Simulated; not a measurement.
Cs (bcc (W type)): measured values beside static-lattice DFT from the program (plane waves, PAW), each functional on its own relaxed cell.

Basis and source of the measured values:
- a, V: static lattice; 0 K; as given in Gábor I. Csonka, John P. Perdew, Adrienn Ruzsinszky et al., Physical Review B (2009), arXiv:0903.4037
- B₀: static lattice; 0 K; corrected for temperature and zero-point phonon effects; as given in H. Levämäki, M. P. J. Punkkinen, K. Kokko et al., Physical Review B (2014), arXiv:1402.3671
- C11, C12, C44: temperature not stated; as given in arXiv:1601.06701

```
quantity     measured    LDA     PBE  PBEsol  r²SCAN  r²SCAN+D4
-----------  --------  -----  ------  ------  ------  ---------
a (Å)           6.039  5.759   6.163   6.012   6.267      6.243
V (Å³/atom)    110.12  95.49  117.04  108.63  123.07     121.66
B₀ (GPa)          2.1      –     1.9     2.0     1.9          –
C11 (GPa)         2.6    2.8       –     2.3     2.2          –
C12 (GPa)         2.2    2.3       –     1.9     1.6          –
C44 (GPa)         1.6    1.9       –     1.6     1.2          –
```

Errors where the measurement is reduced to the static lattice: a: LDA -4.6 %, PBE 2.1 %, PBEsol -0.5 %, r²SCAN 3.8 %, r²SCAN+D4 3.4 %; V: LDA -13.3 %, PBE 6.3 %, PBEsol -1.4 %, r²SCAN 11.8 %, r²SCAN+D4 10.5 %; B₀: PBE -8.2 %, PBEsol -4.2 %, r²SCAN -12.0 %.

Where the basis is not the static lattice, differences also hold thermal and zero-point effects, which the calculations leave out.

Relaxed far from the usual cell of the phase: Cs, bcc (W type) with LDA. All cells were relaxed under the symmetry of their starts (and spin orders); stability against distortions was not tested throughout. Spin–orbit coupling is left out wherever it is not named.

Potentials: the earlier of the program's two PAW sets. The files were generated under PBE; for other functionals the program regenerates the frozen cores, and for LDA and PBEsol the local potential too.

The program is a plane-wave DFT code.
